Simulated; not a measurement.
# NaH₂− (singlet): correlated methods under varied settings at angle H2–Na1–H3 = 124.1°

What do other methods and options give for NaH₂− (singlet) at this geometry, and how long do they take?

Method: the settings change from run to run; program: unnamed code, Gaussian basis.

17 further runs of the same task are left out: 7 for a known fault of the program, 8 that didn't finish, 2 set aside as unsound or not needed. Runs told in other sessions of the task aren't counted.

## (1) The system

The geometry derives from a PBE0/def2-TZVPD stationary point (not a proven minimum). One angle is set to the value named; bond lengths are kept.

3 atoms, charge -1, spin multiplicity 1.

Atoms are counted from 1 here; the program's logs count them from 0.

Bond lengths: Na1–H2 2.066 Å, Na1–H3 2.066 Å. Angles: H2–Na1–H3 124.1°.

Coordinates:

```
Na   -0.07805    0.00000    0.00000
H     0.89017    0.00000   -1.82480
H     0.89017    0.00000    1.82480
```

## (2) CCSDT(Q) on RHF/def2-SVP

Contents of in.yaml:

```yaml
crystal:
  periodic: [false, false, false]
  atoms:
    - {symbol: Na, position_ang: [-0.078055, 0.000000, 0.000000]}
    - {symbol: H, position_ang: [0.890168, 0.000000, -1.824803]}
    - {symbol: H, position_ang: [0.890168, 0.000000, 1.824803]}
basis:
  gaussian: {orbitals: def2-SVP}
total_charge: -1
magnetization: {spin_polarized: false}
correlation: {method: ccsdt_q, electrons: outside_noble_gas}
```

Launch:

```bash
dft run in.yaml --threads 1 --pin off --events-out ev --progress --plain --max-ram 2393MiB
```

The log of the run:

```text
Functional definition: HF
  name "HF"
  cite "Fock, Z. Phys. 61, 126 (1930) doi:10.1007/BF01340294"
  parent pbe
  exchange = exact_x
  correlation = 0
370 factors; integrals over basis functions are off by at most 1.4e-7 eV
mean field evaluation 1: about -4431.6764 eV, gradient 4.1e0 eV
mean field evaluation 2: about -4431.6923 eV, gradient 4.1e0 eV
mean field evaluation 4: about -4431.8547 eV, gradient 2.1e-1 eV
mean field evaluation 8: about -4431.8551 eV, gradient 2.4e-7 eV
mean field -4431.85513503 eV, -162.8676721929 hartree, gradient 3.1e-6 eV, S^2 0.000000; 0 other end points of the search recorded, 0 dependent functions left out
5 core orbitals not correlated: weight in the atoms' cores, before any rotation towards them, 1.000 or more for the frozen orbitals, at most 0.000 for the correlated occupied ones
reference -4431.85513503 eV, -162.8676721929 hartree; 2, 2 occupied and 18, 18 virtual orbitals, 370 factors
second order -1.09306638 eV of doubles, -0.00000000 eV of singles
cycle   1  -1.34714800 eV  change   -2.5e-1 eV  update   5.1e-2
cycle   2  -1.49468456 eV  change   -1.5e-1 eV  update   2.6e-2
cycle   3  -1.50876017 eV  change   -1.4e-2 eV  update   1.2e-2
cycle   4  -1.51118522 eV  change   -2.4e-3 eV  update   5.3e-3
cycle   5  -1.51124932 eV  change   -6.4e-5 eV  update   1.5e-3
cycle   6  -1.51117449 eV  change    7.5e-5 eV  update   7.8e-4
cycle   7  -1.51137976 eV  change   -2.1e-4 eV  update   3.1e-4
cycle   8  -1.51147612 eV  change   -9.6e-5 eV  update   9.5e-5
cycle   9  -1.51144779 eV  change    2.8e-5 eV  update   3.4e-5
cycle  10  -1.51145290 eV  change   -5.1e-6 eV  update   1.0e-5
cycle  11  -1.51145299 eV  change   -9.0e-8 eV  update   3.4e-6
cycle  12  -1.51145462 eV  change   -1.6e-6 eV  update   1.5e-6
cycle  13  -1.51145417 eV  change    4.5e-7 eV  update   4.8e-7
cycle  14  -1.51145383 eV  change    3.4e-7 eV  update   1.8e-7
perturbative correction -0.00019472 eV, -0.0000071558 hartree
Total energy: -4433.36678357 eV, -162.9232242524 hartree
```

It took 0.3 s on 1 thread of AMD EPYC 7B13, shared host.

From the report: correlation -1.5116 eV; T1 0.025; largest double amplitude 0.05.

## (3) CCSDT on RHF/6-31G

in.yaml: that of step 2 with these lines changed.

```diff
@@ -7,5 +7,5 @@
 basis:
-  gaussian: {orbitals: def2-SVP}
+  gaussian: {orbitals: 6-31G}
 total_charge: -1
 magnetization: {spin_polarized: false}
-correlation: {method: ccsdt_q, electrons: outside_noble_gas}
+correlation: {method: ccsdt, electrons: outside_noble_gas}
```

Same command.

The log of the run:

```text
Functional definition: HF
  name "HF"
  cite "Fock, Z. Phys. 61, 126 (1930) doi:10.1007/BF01340294"
  parent pbe
  exchange = exact_x
  correlation = 0
336 factors; integrals over basis functions are off by at most 1.4e-7 eV
mean field evaluation 1: about -4432.9138 eV, gradient 4.1e0 eV
mean field evaluation 2: about -4432.9287 eV, gradient 4.1e0 eV
mean field evaluation 4: about -4433.1238 eV, gradient 2.2e-1 eV
mean field evaluation 8: about -4433.1245 eV, gradient 5.9e-5 eV
mean field -4433.12450131 eV, -162.9143205436 hartree, gradient 1.8e-6 eV, S^2 0.000000; 0 other end points of the search recorded, 0 dependent functions left out
5 core orbitals not correlated: weight in the atoms' cores, before any rotation towards them, 1.000 or more for the frozen orbitals, at most 0.000 for the correlated occupied ones
reference -4433.12450131 eV, -162.9143205436 hartree; 2, 2 occupied and 10, 10 virtual orbitals, 336 factors
second order -0.70647851 eV of doubles, -0.00000000 eV of singles
cycle   1  -0.91977150 eV  change   -2.1e-1 eV  update   6.3e-2
cycle   2  -1.11839337 eV  change   -2.0e-1 eV  update   3.8e-2
cycle   3  -1.13346151 eV  change   -1.5e-2 eV  update   1.2e-2
cycle   4  -1.13054746 eV  change    2.9e-3 eV  update   4.9e-3
cycle   5  -1.13107390 eV  change   -5.3e-4 eV  update   2.3e-3
cycle   6  -1.13169501 eV  change   -6.2e-4 eV  update   9.8e-4
cycle   7  -1.13198324 eV  change   -2.9e-4 eV  update   3.6e-4
cycle   8  -1.13209727 eV  change   -1.1e-4 eV  update   1.6e-4
cycle   9  -1.13203120 eV  change    6.6e-5 eV  update   5.1e-5
cycle  10  -1.13203085 eV  change    3.4e-7 eV  update   1.7e-5
cycle  11  -1.13203429 eV  change   -3.4e-6 eV  update   7.6e-6
cycle  12  -1.13203674 eV  change   -2.5e-6 eV  update   2.3e-6
cycle  13  -1.13203560 eV  change    1.1e-6 eV  update   9.1e-7
cycle  14  -1.13203515 eV  change    4.5e-7 eV  update   2.8e-7
Total energy: -4434.25653646 eV, -162.9559220680 hartree
```

Run time: 0.21 s. Hardware: 1 thread of AMD EPYC 7B13, shared host.

From the report: correlation -1.1320 eV; T1 0.040; largest double amplitude 0.06.

## (4) NEVPT4(SD)(4,2)/6-31G

in.yaml: that of step 3 with these lines changed.

```diff
@@ -9,3 +9,2 @@
 total_charge: -1
-magnetization: {spin_polarized: false}
-correlation: {method: ccsdt, electrons: outside_noble_gas}
+correlation: {method: fic_nevpt4_sd, electrons: valence, active_space: {window: {electrons: 4, orbitals: 2}}}
```

Launched as before.

The log of the run:

```text
Functional definition: HF
  name "HF"
  cite "Fock, Z. Phys. 61, 126 (1930) doi:10.1007/BF01340294"
  parent pbe
  exchange = exact_x
  correlation = 0
198 factors; integrals over basis functions are off by at most 1.8e-4 eV
mean field evaluation 1: about -4432.9139 eV, gradient 4.1e0 eV
mean field evaluation 2: about -4432.9287 eV, gradient 4.1e0 eV
mean field evaluation 4: about -4433.1237 eV, gradient 2.2e-1 eV
mean field evaluation 8: about -4433.1245 eV, gradient 5.9e-5 eV
mean field -4433.12446137 eV, -162.9143190758 hartree, gradient 1.8e-6 eV, S^2 0.000000; 0 other end points of the search recorded, 0 dependent functions left out
reference -4433.12446137 eV, -162.9143190758 hartree; 7, 7 occupied and 10, 10 virtual orbitals, 198 factors
state -4433.12446137 eV, -162.9143190758 hartree
state -4433.12446137 eV, -162.9143190758 hartree; corrected -4434.07539652 eV, -162.9492652979 hartree
Total energy: -4434.07539652 eV, -162.9492652979 hartree
```

It took 0.3 s on 1 thread of AMD EPYC 7B13, shared host.

From the report: 1 determinant; active occupations 2.00, 2.00.

## (5) CCSD/aug-cc-pVDZ

Contents of in.yaml:

```yaml
crystal:
  periodic: [false, false, false]
  atoms:
    - {symbol: Na, position_ang: [-0.078055, 0.000000, 0.000000]}
    - {symbol: H, position_ang: [0.890168, 0.000000, -1.824803]}
    - {symbol: H, position_ang: [0.890168, 0.000000, 1.824803]}
basis:
  gaussian: {orbitals: aug-cc-pVDZ}
total_charge: -1
magnetization: {spin_polarized: false}
hamiltonian: {xc: {name: B3LYP}}
correlation: {method: ccsd, electrons: outside_noble_gas}
output: {forces: true}
```

The command is unchanged.

The log of the run:

```text
Functional definition: B3LYP
  name "B3LYP"
  cite "Stephens, Devlin, Chabalowski & Frisch, J. Phys. Chem. 98, 11623 (1994) doi:10.1021/j100096a001"
  cite "Becke, Phys. Rev. A 38, 3098 (1988) doi:10.1103/PhysRevA.38.3098"
  cite "Lee, Yang & Parr, Phys. Rev. B 37, 785 (1988) doi:10.1103/PhysRevB.37.785"
  cite "Vosko, Wilk & Nusair, Can. J. Phys. 58, 1200 (1980) doi:10.1139/p80-159"
  parameter a0 = 0.2
  parameter ax = 0.72
  parameter ac = 0.81
  exchange = (1 - a0 - ax)*slater_x + ax*b88_x + a0*exact_x
  correlation = (1 - ac)*vwn_rpa_c + ac*lyp_c
419 factors; integrals over basis functions are off by at most 2.0e-4 eV
mean field evaluation 1: about -4447.3222 eV, gradient 9.2e0 eV
mean field evaluation 2: about -4447.3224 eV, gradient 9.2e0 eV
mean field evaluation 4: about -4447.9227 eV, gradient 6.5e-1 eV
mean field evaluation 8: about -4447.9265 eV, gradient 6.6e-4 eV
mean field evaluation 16: about -4437.1519 eV, gradient 9.5e0 eV
mean field -4447.92654893 eV, -163.4582857603 hartree, gradient 1.4e-6 eV, S^2 0.000000; 0 other end points of the search recorded, 0 dependent functions left out
5 core orbitals not correlated: weight in the atoms' cores, before any rotation towards them, 1.000 or more for the frozen orbitals, at most 0.000 for the correlated occupied ones
reference -4433.49171219 eV, -162.9278152943 hartree; 2, 2 occupied and 38, 38 virtual orbitals, 419 factors
second order -1.42576090 eV of doubles, -0.06088496 eV of singles
cycle   1  -1.83419297 eV  change   -3.5e-1 eV  update   5.9e-2
cycle   2  -1.99480612 eV  change   -1.6e-1 eV  update   2.2e-2
cycle   3  -2.00675414 eV  change   -1.2e-2 eV  update   7.2e-3
cycle   4  -2.00879484 eV  change   -2.0e-3 eV  update   3.5e-3
cycle   5  -2.00922045 eV  change   -4.3e-4 eV  update   1.5e-3
cycle   6  -2.00905770 eV  change    1.6e-4 eV  update   6.5e-4
cycle   7  -2.00893313 eV  change    1.2e-4 eV  update   3.0e-4
cycle   8  -2.00895949 eV  change   -2.6e-5 eV  update   1.3e-4
cycle   9  -2.00899866 eV  change   -3.9e-5 eV  update   4.7e-5
cycle  10  -2.00900124 eV  change   -2.6e-6 eV  update   2.0e-5
cycle  11  -2.00900032 eV  change    9.2e-7 eV  update   8.1e-6
cycle  12  -2.00899822 eV  change    2.1e-6 eV  update   3.4e-6
cycle  13  -2.00899765 eV  change    5.7e-7 eV  update   1.2e-6
the calculation of the forces begins
mean field evaluation 32: about -4433.4908 eV, gradient 5.8e0 eV
Total energy: -4435.50070984 eV, -163.0016445961 hartree
Atom 0 at    -0.078055     0.000000     0.000000 Å, force     0.487523     0.000000    -0.000000 eV/Å
Atom 1 at     0.890168     0.000000    -1.824803 Å, force    -0.243761    -0.000000    -0.341919 eV/Å
Atom 2 at     0.890168     0.000000     1.824803 Å, force    -0.243761    -0.000000     0.341919 eV/Å
Dipole moment:    -1.291374     0.000000    -0.000000 e Å
```

It took 1.9 s on 1 thread of AMD EPYC 7B13, shared host.

From the report: correlation -2.0090 eV; T1 0.024; largest double amplitude 0.03. The orbitals are Kohn-Sham ones, so correlation energy and T1 don't compare with those on Hartree-Fock orbitals.

## (6) CCSDT on UHF/6-31G*

Contents of in.yaml:

```yaml
crystal:
  periodic: [false, false, false]
  atoms:
    - {symbol: Na, position_ang: [-0.078055, 0.000000, 0.000000]}
    - {symbol: H, position_ang: [0.890168, 0.000000, -1.824803]}
    - {symbol: H, position_ang: [0.890168, 0.000000, 1.824803]}
basis:
  gaussian: {orbitals: "6-31G*"}
total_charge: -1
magnetization: {spin_polarized: true, initial_magnetization: 0}
correlation: {method: ccsdt, electrons: outside_noble_gas}
accuracy: high
```

The command is unchanged.

The log of the run:

```text
Functional definition: HF
  name "HF"
  cite "Fock, Z. Phys. 61, 126 (1930) doi:10.1007/BF01340294"
  parent pbe
  exchange = exact_x
  correlation = 0
393 factors; integrals over basis functions are off by at most 5.7e-9 eV
mean field evaluation 1: about -4432.9547 eV, gradient 3.1e0 eV
mean field evaluation 2: about -4432.9651 eV, gradient 3.1e0 eV
mean field evaluation 4: about -4433.1717 eV, gradient 1.7e-1 eV
mean field evaluation 8: about -4433.1724 eV, gradient 5.2e-5 eV
mean field evaluation 16: about -4433.1713 eV, gradient 1.9e-1 eV
mean field evaluation 32: about -4433.1705 eV, gradient 1.5e-1 eV
mean field evaluation 64: about -4430.0942 eV, gradient 1.1e0 eV
mean field evaluation 96: about -4430.9611 eV, gradient 3.6e-3 eV
mean field -4433.17240328 eV, -162.9160809084 hartree, gradient 2.4e-8 eV, S^2 0.000000; 7 other end points of the search recorded, 0 dependent functions left out
determinant -4433.17240328 eV, -162.9160809084 hartree, with singles and doubles -4434.39578908 eV, -162.9610395071 hartree
determinant -4431.30759527 eV, -162.8475504781 hartree, with singles and doubles -4432.18330434 eV, -162.8797321929 hartree
determinant -4430.96104469 eV, -162.8348149791 hartree, with singles and doubles -4431.64904983 eV, -162.8600987017 hartree
determinant -4430.00119669 eV, -162.7995412156 hartree, with singles and doubles -4431.30859146 eV, -162.8475870873 hartree
5 core orbitals not correlated: weight in the atoms' cores, before any rotation towards them, 1.000 or more for the frozen orbitals, at most 0.000 for the correlated occupied ones
reference -4433.17240328 eV, -162.9160809084 hartree; 2, 2 occupied and 16, 16 virtual orbitals, 393 factors
second order -0.80130445 eV of doubles, -0.00000000 eV of singles
cycle   1  -1.03107213 eV  change   -2.3e-1 eV  update   6.2e-2
cycle   2  -1.21975900 eV  change   -1.9e-1 eV  update   3.6e-2
cycle   3  -1.23836277 eV  change   -1.9e-2 eV  update   1.2e-2
cycle   4  -1.23633382 eV  change    2.0e-3 eV  update   5.1e-3
cycle   5  -1.23653589 eV  change   -2.0e-4 eV  update   2.3e-3
cycle   6  -1.23692461 eV  change   -3.9e-4 eV  update   9.7e-4
cycle   7  -1.23724191 eV  change   -3.2e-4 eV  update   3.7e-4
cycle   8  -1.23738040 eV  change   -1.4e-4 eV  update   1.6e-4
cycle   9  -1.23733696 eV  change    4.3e-5 eV  update   5.9e-5
cycle  10  -1.23732369 eV  change    1.3e-5 eV  update   1.9e-5
cycle  11  -1.23732665 eV  change   -3.0e-6 eV  update   8.2e-6
cycle  12  -1.23732935 eV  change   -2.7e-6 eV  update   2.9e-6
cycle  13  -1.23732865 eV  change    7.0e-7 eV  update   1.0e-6
cycle  14  -1.23732802 eV  change    6.4e-7 eV  update   3.5e-7
cycle  15  -1.23732795 eV  change    6.7e-8 eV  update   1.2e-7
cycle  16  -1.23732800 eV  change   -4.6e-8 eV  update   5.0e-8
cycle  17  -1.23732801 eV  change   -1.0e-8 eV  update   2.5e-8
cycle  18  -1.23732801 eV  change   4.1e-10 eV  update   1.9e-8
cycle  19  -1.23732801 eV  change   2.8e-10 eV  update   7.4e-9
cycle  20  -1.23732801 eV  change   5.1e-10 eV  update   3.2e-9
cycle  21  -1.23732801 eV  change   6.9e-10 eV  update   1.1e-9
cycle  22  -1.23732800 eV  change   2.0e-10 eV  update  3.8e-10
Total energy: -4434.40973129 eV, -162.9615518739 hartree
```

It took 1 s on 1 thread of AMD EPYC 7B13, shared host.

From the report: ⟨S²⟩ of the determinant 0.000 (pure singlet: 0.00); correlation -1.2373 eV; T1 0.037; largest double amplitude 0.06.

## (7) The runs in one table

```
                               level         correlated  functions  energy (eV)    time
            CCSDT(Q) on RHF/def2-SVP  outside noble gas         25   -4433.3668   0.3 s
                  CCSDT on RHF/6-31G  outside noble gas         17   -4434.2565  0.21 s
               NEVPT4(SD)(4,2)/6-31G            valence         17   -4434.0754   0.3 s
CCSD/aug-cc-pVDZ (on B3LYP orbitals)  outside noble gas         45   -4435.5007   1.9 s
                 CCSDT on UHF/6-31G*  outside noble gas         23   -4434.4097     1 s
```

## (8) Results

| quantity | value |
| --- | --- |
| runs | 5 |
| quickest | CCSDT on RHF/6-31G, 0.21 s |
| slowest | CCSD/aug-cc-pVDZ (on B3LYP orbitals), 1.9 s |

In words: Total energies in different bases, with other cores or another treatment of relativity can't be set against each other. CCSD/aug-cc-pVDZ (on B3LYP orbitals) took 9 times as long as CCSDT on RHF/6-31G; the jobs differ in more than the method.
